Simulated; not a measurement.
**Data sheet: Cu3Au (DFT)**

Cu3Au:
```
CELL_PARAMETERS angstrom
      3.71304     0.00000     0.00000
      0.00000     3.71304     0.00000
      0.00000     0.00000     3.71304
ATOMIC_POSITIONS crystal
  Cu 0.00000 0.50000 0.50000
  Cu 0.50000 0.00000 0.50000
  Cu 0.50000 0.50000 0.00000
  Au 0.00000 0.00000 0.00000
```

Space group Pm-3m (No. 221), Cu3Au type; conventional cell a = b = c = 3.7130 Å, α = β = γ = 90.00°.

Method: DFT-PBEsol with PAW potentials. Geometry: relaxed at this level of theory. Other levels are named where they apply.

### Cell and energy

```json
{
 "volume_per_atom": "12.80 Å³",
 "density": "12.57 g/cm³",
 "Formation energy from the elements (no fitted shifts)": "-0.044 eV/atom"
}
```

### Electronic structure

```json
{
  "electronic_character": "metallic (no gap)",
  "Density of states at the Fermi level": "0.26 states/eV per atom (mean over ±0.08 eV)",
  "Gap with spin–orbit coupling": "none (metallic)"
}
```

### Mechanics

```json
{
 "Bulk modulus (Birch–Murnaghan fit)": "171 GPa",
 "Pressure derivative B′": "5.3",
 "Elastic constants (relaxed ions, GPa)": "C11 = 216, C12 = 148, C44 = 79.2",
 "mechanical_stability": "stable (all eigenvalues of C positive)",
 "hill_bulk_and_shear_moduli": "171 and 56.1 GPa",
 "Young's modulus": "152 GPa",
 "Poisson's ratio": "0.35",
 "debye_temperature_from_the_elastic_constants": "302 K"
}
```

### Phonons

```json
{
  "highest_zone_centre_frequency": "27.7 meV",
  "zone_centre_stability": "no imaginary mode at Γ"
}
```

Measured values beside these (the calculation is for a static lattice, so differences also hold thermal and zero-point effects unless the basis says static lattice):

```tsv
quantity	measured	PBEsol	basis and source
a (Å)	3.750	3.713	temperature not stated; as given in Niraj K. Nepal, Santosh Adhikari, Jefferson E. Bates et al., Physical review. B. (2019), arXiv:1905.09348
ΔH_f (eV/atom)	-0.07	-0.04	room temperature; 320 K; as given in Niraj K. Nepal, Santosh Adhikari, Jefferson E. Bates et al., Physical review. B. (2019), arXiv:1905.09348
```

Symmetry was held in the PBEsol relaxation. The run is not spin-polarised. As this level gives no gap, shear constants depend on the k-mesh and smearing (Fermi–Dirac, 0.1 eV here). As this level gives no gap, phonon frequencies hold no LO–TO term and depend on the k-mesh and smearing (Fermi–Dirac, 0.1 eV here). The references are the lowest solids computed at this level, not always the standard phases. Scalar-relativistic: spin–orbit coupling is off unless named, which matters more the heavier the elements.

Potentials: the earlier of the program's two PAW sets. The files were generated under PBE; for other functionals the program regenerates the frozen cores, and for LDA and PBEsol the local potential too.
